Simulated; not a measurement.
# CHB (triplet): correlated methods under varied settings at scale of all distances = 2.373, part 2 of 2

Gaussian basis; the settings change from run to run.

## 9. MRCISD+Q(6,6)/6-31G

in.yaml reads:

```yaml
crystal:
  periodic: [false, false, false]
  atoms:
    - {symbol: B, position_ang: [0.000000, 0.000000, 0.213734]}
    - {symbol: C, position_ang: [0.000000, 0.000000, -3.224551]}
    - {symbol: H, position_ang: [0.000000, 0.000000, 3.010817]}
basis:
  gaussian: {orbitals: 6-31G}
magnetization: {spin_polarized: false, initial_magnetization: 2}
hamiltonian: {pseudopotentials: {relativity: none}}
correlation: {method: fic_mrcisd_q, electrons: outside_noble_gas, active_space: {window: {electrons: 6, orbitals: 6}, states: [{multiplicity: 3, weights: [1, 0.5]}, {multiplicity: 5, weights: [1]}], root: 1}}
```

The run is started by

```
> dft run in.yaml --threads 1 --pin off --events-out ev --progress --plain --max-ram 2393MiB
```

The log of the run:

```text
Functional definition: HF
  name "HF"
  cite "Fock, Z. Phys. 61, 126 (1930) doi:10.1007/BF01340294"
  parent pbe
  exchange = exact_x
  correlation = 0
437 factors; integrals over basis functions are off by at most 9.9e-8 eV
mean field evaluation 1: about -1701.1131 eV, gradient 1.5e1 eV
mean field evaluation 2: about -1701.1136 eV, gradient 1.5e1 eV
mean field evaluation 4: about -1702.9005 eV, gradient 9.1e0 eV
mean field evaluation 8: about -1704.1137 eV, gradient 6.4e-1 eV
mean field evaluation 16: about -1704.1236 eV, gradient 7.9e-2 eV
mean field evaluation 32: about -1701.3056 eV, gradient 6.7e0 eV
mean field evaluation 64: about -1703.2125 eV, gradient 2.0e-1 eV
mean field evaluation 96: about -1703.3243 eV, gradient 3.9e-1 eV
mean field evaluation 128: about -1704.1191 eV, gradient 1.2e-6 eV
mean field evaluation 160: about -1703.5521 eV, gradient 5.2e-1 eV
mean field evaluation 192: about -1695.0104 eV, gradient 2.5e1 eV
mean field -1704.17208816 eV, -62.6271691105 hartree, gradient 3.5e-6 eV, S^2 2.000000; 18 other end points of the search recorded, 0 dependent functions left out
reference -1704.17208816 eV, -62.6271691105 hartree; 7, 5 occupied and 13, 15 virtual orbitals, 437 factors
state -1706.87550237 eV, -62.7265177502 hartree
state -1706.45393067 eV, -62.7110252760 hartree
contracted CI cycle   1: correlation 0.00000000 eV, 0.0000000000 hartree, residual 7.70e0 eV
contracted CI cycle   2: correlation -1.58554595 eV, -0.0582677390 hartree, residual 1.94e0 eV
contracted CI cycle   3: correlation -1.69944885 eV, -0.0624535933 hartree, residual 7.51e-1 eV
contracted CI cycle   4: correlation -1.71522044 eV, -0.0630331886 hartree, residual 2.97e-1 eV
contracted CI cycle   5: correlation -1.71762156 eV, -0.0631214280 hartree, residual 1.17e-1 eV
contracted CI cycle   6: correlation -1.71804339 eV, -0.0631369299 hartree, residual 5.92e-2 eV
contracted CI cycle   7: correlation -1.71821834 eV, -0.0631433592 hartree, residual 5.42e-2 eV
contracted CI cycle   8: correlation -1.71839221 eV, -0.0631497489 hartree, residual 4.81e-2 eV
contracted CI cycle   9: correlation -1.71846375 eV, -0.0631523781 hartree, residual 2.77e-2 eV
contracted CI cycle  10: correlation -1.71849276 eV, -0.0631534441 hartree, residual 1.67e-2 eV
contracted CI cycle  11: correlation -1.71850654 eV, -0.0631539506 hartree, residual 1.12e-2 eV
contracted CI cycle  12: correlation -1.71851105 eV, -0.0631541162 hartree, residual 6.57e-3 eV
contracted CI cycle  13: correlation -1.71851267 eV, -0.0631541759 hartree, residual 4.09e-3 eV
contracted CI cycle  14: correlation -1.71851323 eV, -0.0631541963 hartree, residual 2.15e-3 eV
contracted CI cycle  15: correlation -1.71851341 eV, -0.0631542029 hartree, residual 1.49e-3 eV
contracted CI cycle  16: correlation -1.71851350 eV, -0.0631542062 hartree, residual 1.14e-3 eV
state -1706.87550237 eV, -62.7265177502 hartree; corrected -1708.70846794 eV, -62.7938779924 hartree
contracted CI cycle   1: correlation 0.00000000 eV, 0.0000000000 hartree, residual 7.64e0 eV
contracted CI cycle   2: correlation -1.55598739 eV, -0.0571814820 hartree, residual 1.89e0 eV
contracted CI cycle   3: correlation -1.66529519 eV, -0.0611984696 hartree, residual 6.68e-1 eV
contracted CI cycle   4: correlation -1.67826749 eV, -0.0616751928 hartree, residual 2.53e-1 eV
contracted CI cycle   5: correlation -1.67998245 eV, -0.0617382163 hartree, residual 8.35e-2 eV
contracted CI cycle   6: correlation -1.68017421 eV, -0.0617452633 hartree, residual 2.67e-2 eV
contracted CI cycle   7: correlation -1.68019211 eV, -0.0617459210 hartree, residual 9.57e-3 eV
contracted CI cycle   8: correlation -1.68019692 eV, -0.0617460980 hartree, residual 8.22e-3 eV
contracted CI cycle   9: correlation -1.68020096 eV, -0.0617462464 hartree, residual 8.24e-3 eV
contracted CI cycle  10: correlation -1.68020334 eV, -0.0617463338 hartree, residual 3.98e-3 eV
contracted CI cycle  11: correlation -1.68020388 eV, -0.0617463536 hartree, residual 2.11e-3 eV
contracted CI cycle  12: correlation -1.68020420 eV, -0.0617463655 hartree, residual 2.37e-3 eV
contracted CI cycle  13: correlation -1.68020447 eV, -0.0617463752 hartree, residual 1.66e-3 eV
contracted CI cycle  14: correlation -1.68020455 eV, -0.0617463784 hartree, residual 9.17e-4 eV
state -1706.45393067 eV, -62.7110252760 hartree; corrected -1708.23808753 eV, -62.7765918312 hartree
state -1706.45280366 eV, -62.7109838594 hartree
contracted CI cycle   1: correlation 0.00000000 eV, 0.0000000000 hartree, residual 7.63e0 eV
contracted CI cycle   2: correlation -1.55419678 eV, -0.0571156782 hartree, residual 1.88e0 eV
contracted CI cycle   3: correlation -1.66296281 eV, -0.0611127559 hartree, residual 6.61e-1 eV
contracted CI cycle   4: correlation -1.67564451 eV, -0.0615787998 hartree, residual 2.51e-1 eV
contracted CI cycle   5: correlation -1.67733212 eV, -0.0616408186 hartree, residual 8.32e-2 eV
contracted CI cycle   6: correlation -1.67753198 eV, -0.0616481630 hartree, residual 2.81e-2 eV
contracted CI cycle   7: correlation -1.67756109 eV, -0.0616492330 hartree, residual 1.78e-2 eV
contracted CI cycle   8: correlation -1.67759288 eV, -0.0616504013 hartree, residual 2.52e-2 eV
contracted CI cycle   9: correlation -1.67762356 eV, -0.0616515287 hartree, residual 1.88e-2 eV
contracted CI cycle  10: correlation -1.67763313 eV, -0.0616518804 hartree, residual 7.76e-3 eV
contracted CI cycle  11: correlation -1.67763560 eV, -0.0616519710 hartree, residual 5.01e-3 eV
contracted CI cycle  12: correlation -1.67763687 eV, -0.0616520177 hartree, residual 3.56e-3 eV
contracted CI cycle  13: correlation -1.67763724 eV, -0.0616520314 hartree, residual 1.63e-3 eV
contracted CI cycle  14: correlation -1.67763733 eV, -0.0616520348 hartree, residual 1.15e-3 eV
state -1706.45280366 eV, -62.7109838594 hartree; corrected -1708.23439646 eV, -62.7764561869 hartree
state -1706.51273317 eV, -62.7131862281 hartree
state -1706.47446601 eV, -62.7117799358 hartree
contracted CI cycle   1: correlation 0.00000000 eV, 0.0000000000 hartree, residual 7.58e0 eV
contracted CI cycle   2: correlation -1.53505586 eV, -0.0564122623 hartree, residual 1.84e0 eV
contracted CI cycle   3: correlation -1.63627226 eV, -0.0601318964 hartree, residual 6.00e-1 eV
contracted CI cycle   4: correlation -1.64689556 eV, -0.0605222956 hartree, residual 2.29e-1 eV
contracted CI cycle   5: correlation -1.64847126 eV, -0.0605802015 hartree, residual 7.93e-2 eV
contracted CI cycle   6: correlation -1.64869602 eV, -0.0605884611 hartree, residual 4.32e-2 eV
contracted CI cycle   7: correlation -1.64883805 eV, -0.0605936806 hartree, residual 6.09e-2 eV
contracted CI cycle   8: correlation -1.64905111 eV, -0.0606015107 hartree, residual 4.99e-2 eV
contracted CI cycle   9: correlation -1.64912942 eV, -0.0606043883 hartree, residual 2.11e-2 eV
contracted CI cycle  10: correlation -1.64914152 eV, -0.0606048332 hartree, residual 8.55e-3 eV
contracted CI cycle  11: correlation -1.64914513 eV, -0.0606049657 hartree, residual 5.77e-3 eV
contracted CI cycle  12: correlation -1.64914651 eV, -0.0606050163 hartree, residual 3.52e-3 eV
contracted CI cycle  13: correlation -1.64914701 eV, -0.0606050346 hartree, residual 2.63e-3 eV
contracted CI cycle  14: correlation -1.64914737 eV, -0.0606050482 hartree, residual 2.45e-3 eV
contracted CI cycle  15: correlation -1.64914762 eV, -0.0606050573 hartree, residual 1.50e-3 eV
contracted CI cycle  16: correlation -1.64914768 eV, -0.0606050595 hartree, residual 6.41e-4 eV
state -1706.51273317 eV, -62.7131862281 hartree; corrected -1708.26335882 eV, -62.7775205340 hartree
contracted CI cycle   1: correlation 0.00000000 eV, 0.0000000000 hartree, residual 7.56e0 eV
contracted CI cycle   2: correlation -1.52880903 eV, -0.0561826956 hartree, residual 1.82e0 eV
contracted CI cycle   3: correlation -1.62967789 eV, -0.0598895578 hartree, residual 5.66e-1 eV
contracted CI cycle   4: correlation -1.63953300 eV, -0.0602517264 hartree, residual 1.99e-1 eV
contracted CI cycle   5: correlation -1.64080492 eV, -0.0602984687 hartree, residual 7.18e-2 eV
contracted CI cycle   6: correlation -1.64099267 eV, -0.0603053685 hartree, residual 4.01e-2 eV
contracted CI cycle   7: correlation -1.64116054 eV, -0.0603115374 hartree, residual 6.45e-2 eV
contracted CI cycle   8: correlation -1.64137554 eV, -0.0603194385 hartree, residual 5.03e-2 eV
contracted CI cycle   9: correlation -1.64144695 eV, -0.0603220627 hartree, residual 2.07e-2 eV
contracted CI cycle  10: correlation -1.64145965 eV, -0.0603225295 hartree, residual 1.21e-2 eV
contracted CI cycle  11: correlation -1.64146995 eV, -0.0603229079 hartree, residual 1.48e-2 eV
contracted CI cycle  12: correlation -1.64148287 eV, -0.0603233830 hartree, residual 1.11e-2 eV
contracted CI cycle  13: correlation -1.64148663 eV, -0.0603235210 hartree, residual 5.78e-3 eV
contracted CI cycle  14: correlation -1.64148758 eV, -0.0603235560 hartree, residual 2.97e-3 eV
contracted CI cycle  15: correlation -1.64148800 eV, -0.0603235712 hartree, residual 1.93e-3 eV
contracted CI cycle  16: correlation -1.64148814 eV, -0.0603235767 hartree, residual 1.20e-3 eV
state -1706.47446601 eV, -62.7117799358 hartree; corrected -1708.21597118 eV, -62.7757790704 hartree
state -1706.51903522 eV, -62.7134178242 hartree
contracted CI cycle   1: correlation 0.00000000 eV, 0.0000000000 hartree, residual 7.58e0 eV
contracted CI cycle   2: correlation -1.53536504 eV, -0.0564236247 hartree, residual 1.84e0 eV
contracted CI cycle   3: correlation -1.63654945 eV, -0.0601420828 hartree, residual 5.98e-1 eV
contracted CI cycle   4: correlation -1.64707521 eV, -0.0605288975 hartree, residual 2.30e-1 eV
contracted CI cycle   5: correlation -1.64872194 eV, -0.0605894137 hartree, residual 8.68e-2 eV
contracted CI cycle   6: correlation -1.64904869 eV, -0.0606014217 hartree, residual 5.92e-2 eV
contracted CI cycle   7: correlation -1.64941804 eV, -0.0606149949 hartree, residual 9.11e-2 eV
contracted CI cycle   8: correlation -1.64974049 eV, -0.0606268446 hartree, residual 5.20e-2 eV
contracted CI cycle   9: correlation -1.64981468 eV, -0.0606295711 hartree, residual 2.02e-2 eV
contracted CI cycle  10: correlation -1.64982562 eV, -0.0606299731 hartree, residual 9.76e-3 eV
contracted CI cycle  11: correlation -1.64983012 eV, -0.0606301387 hartree, residual 6.82e-3 eV
contracted CI cycle  12: correlation -1.64983209 eV, -0.0606302112 hartree, residual 4.16e-3 eV
contracted CI cycle  13: correlation -1.64983276 eV, -0.0606302358 hartree, residual 2.81e-3 eV
contracted CI cycle  14: correlation -1.64983312 eV, -0.0606302490 hartree, residual 2.20e-3 eV
contracted CI cycle  15: correlation -1.64983329 eV, -0.0606302551 hartree, residual 1.21e-3 eV
state -1706.51903522 eV, -62.7134178242 hartree; corrected -1708.27151899 eV, -62.7778204150 hartree
state -1706.87550237 eV, -62.7265177502 hartree; corrected -1708.70846794 eV, -62.7938779924 hartree
state -1706.45393067 eV, -62.7110252760 hartree; corrected -1708.23808753 eV, -62.7765918312 hartree
state -1706.45280366 eV, -62.7109838594 hartree; corrected -1708.23439646 eV, -62.7764561869 hartree
Total energy: -1708.23808753 eV, -62.7765918312 hartree
```

It took 4.6 s on 1 thread of Intel Xeon Platinum 8488C, shared host.

From the report: 200 determinants; active occupations (of the averaged states) 1.93, 1.12, 1.00, 1.00, 0.64, 0.31.

## 10. CCSDT/STO-3G

in.yaml reads:

```yaml
crystal:
  periodic: [false, false, false]
  atoms:
    - {symbol: B, position_ang: [0.000000, 0.000000, 0.213734]}
    - {symbol: C, position_ang: [0.000000, 0.000000, -3.224551]}
    - {symbol: H, position_ang: [0.000000, 0.000000, 3.010817]}
basis:
  gaussian: {orbitals: STO-3G}
magnetization: {spin_polarized: false, initial_magnetization: 2}
hamiltonian: {xc: {name: B3LYP}}
correlation: {method: ccsdt, electrons: outside_noble_gas}
output: {forces: true}
```

The command is unchanged.

The log of the run, shortened:

```text
Functional definition: B3LYP
  name "B3LYP"
  cite "Stephens, Devlin, Chabalowski & Frisch, J. Phys. Chem. 98, 11623 (1994) doi:10.1021/j100096a001"
  cite "Becke, Phys. Rev. A 38, 3098 (1988) doi:10.1103/PhysRevA.38.3098"
  cite "Lee, Yang & Parr, Phys. Rev. B 37, 785 (1988) doi:10.1103/PhysRevB.37.785"
  cite "Vosko, Wilk & Nusair, Can. J. Phys. 58, 1200 (1980) doi:10.1139/p80-159"
[...]
155 factors; integrals over basis functions are off by at most 3.1e-8 eV
[...]
mean field -1689.20163443 eV, -62.0770150832 hartree, gradient 1.7e-8 eV, S^2 2.000000; 5 other end points of the search recorded, 0 dependent functions left out
[...]
unrestricted determinant -1682.14376588 eV, -61.8176431982 hartree, S^2 2.9717
2 core orbitals not correlated: weight in the atoms' cores, before any rotation towards them, 1.000 or more for the frozen orbitals, at most 0.000 for the correlated occupied ones
reference -1677.85999164 eV, -61.6602173984 hartree; 5, 3 occupied and 4, 6 virtual orbitals, 155 factors
second order -3.46529697 eV of doubles, -0.19539152 eV of singles
cycle   1  -2.92062595 eV  change    -1.2e0 eV  update   1.5e-1
[...]
cycle 106  -6.07151095 eV  change   2.9e-10 eV  update   7.7e-9
WARN: these amplitudes may be one of several solutions (largest doubles amplitude 0.71, level shift 10.93 eV)
[...]
Total energy: -1683.93150259 eV, -61.8833413104 hartree
Atom 0 at     0.000000     0.000000     0.213734 Å, force     0.000000    -0.000000     0.564407 eV/Å
Atom 1 at     0.000000     0.000000    -3.224551 Å, force    -0.000000     0.000000     0.082643 eV/Å
Atom 2 at     0.000000     0.000000     3.010817 Å, force     0.000000    -0.000000    -0.647049 eV/Å
Dipole moment:     0.000000    -0.000000    -0.023594 e Å
```

It took 3 s on 1 thread of Intel Xeon Platinum 8488C, shared host.

From the report: correlation -6.0715 eV; T1 0.051; largest double amplitude 0.71. The orbitals are Kohn-Sham ones, so correlation energy and T1 don't compare with those on Hartree-Fock orbitals. The report flags that the cluster equations may have other roots.

## 11. All runs side by side

Where basis and cores are those of an earlier FCI/6-31G run (-1708.7005 eV), and the state is the same kind, the miss against it is given. † marks a result that the program doubts.

| level | correlated | functions | energy (eV) | from FCI (meV) | time |
| --- | --- | --- | --- | --- | --- |
| HF/6-31G |  | 20 | -1704.1721 | 4528.4 | 0.27 s |
| NEVPT2(2,4)/def2-SVP (excited root 2 of an average) † | outside noble gas | 33 | -1706.1549 |  | 2.2 s |
| MP2 on UHF/cc-pVDZ | outside noble gas | 33 | -1709.1859 |  | 1.2 s |
| NEVPT2(2,5)/6-31G (excited root 1 of an average) | valence | 20 | -1706.4143 |  | 2.4 s |
| BCCD(T) on ROHF/def2-SVPD † | outside noble gas | 48 | -1708.8958 |  | 15 s |
| CASSCF(2,3)/cc-pVDZ |  | 33 | -1704.6627 |  | 1.2 s |
| CCSDT(Q)/B on UHF/6-31G | outside noble gas | 20 | -1708.7023 | -1.7 | 24 s |
| MRCISD+Q(6,6)/6-31G (excited root 1 of an average) | outside noble gas | 20 | -1708.2381 |  | 4.6 s |
| CCSDT/STO-3G (on B3LYP orbitals) † | outside noble gas | 11 | -1683.9315 |  | 3 s |

## 12. Outcome

What follows sums up all 2 parts.

| quantity | value |
| --- | --- |
| runs | 9 |
| quickest | HF/6-31G, 0.27 s |
| slowest | CCSDT(Q)/B on UHF/6-31G, 24 s |

What this shows: Total energies in different bases, with other cores or another treatment of relativity can't be set against each other. CCSDT(Q)/B on UHF/6-31G took 87 times as long as HF/6-31G; the jobs differ in more than the method. Hartree-Fock, CASSCF and CASCI lack dynamic correlation by design.
